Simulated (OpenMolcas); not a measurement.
# HF/cc-pVTZ run of C3H4 (SMILES C#CC)

We compute a single-point energy of C3H4. 

Program for the calculation: OpenMolcas 26.06.

8 further runs of the same task are left out: 8 set aside as unsound or not needed.

## Step 1: Starting point

C3H4: 7 atoms, total charge 0, spin state singlet. As SMILES, `C#CC`. Geometry: relaxed at PBE0-D4/def2-TZVP.

Bond lengths: C1–C2 1.200 Å, C2–C3 1.449 Å, C1–H4 1.064 Å, C3–H5 1.093 Å, C3–H6 1.093 Å, C3–H7 1.093 Å. Angles: C1–C2–C3 180.0°, C2–C1–H4 180.0°, C2–C3–H5 110.9°, C2–C3–H6 110.9°, C2–C3–H7 110.9°, H5–C3–H6 108.0°, H5–C3–H7 108.0°, H6–C3–H7 108.0°.

## Step 2: A single-point energy at HF/cc-pVTZ

Contents of input.xyz:

```xyz
7

C     -1.347190    -0.669570    -0.791960
C     -0.396330    -0.196990    -0.233110
C      0.752130     0.373790     0.442180
H     -2.190260    -1.088470    -1.287720
H      1.261230     1.096880    -0.199350
H      0.449670     0.887820     1.357540
H      1.470770    -0.403460     0.712420
```

Contents of job.inp:

```
&GATEWAY
BasLib = $CurrDir
Coord = input.xyz
Basis = cc-pVTZ
Group = NoSym
&SEWARD
&SCF
Thresholds = 1e-11 1e-08 1e-08 1e-07
PrOrbitals = 0
```

The basis set cc-pVTZ is read from a file made from the Basis Set Exchange's data (not shown).

On the command line:

```sh
$ export MOLCAS_MEM=1860
$ pymolcas job.inp > job.log
```

What values should one expect? Wanted: total energy; dipole moment; HOMO energy; LUMO energy; HOMO–LUMO gap.

**Answer.** As computed:

Level: HF/cc-pVTZ.

| quantity | value |
| --- | --- |
| total energy | -115.90833 Eh |
| dipole moment | 0.76 D |
| HOMO energy | -10.45 eV |
| LUMO energy | 3.89 eV |
| HOMO–LUMO gap | 14.34 eV |

Experiment gives 0.78 D for the dipole moment (NIST CCCBDB), so the computed value is 0.02 D (2.1 %) too low.

**Sources of the measured values.**

From NIST CCCBDB, for the gas: dipole moment 0.78 D.

Time and hardware: the OpenMolcas run behind this (7 atoms in its input) took 33 s (wall time) on one thread of Arm Neoverse V1. The host was shared, so the time is rough.
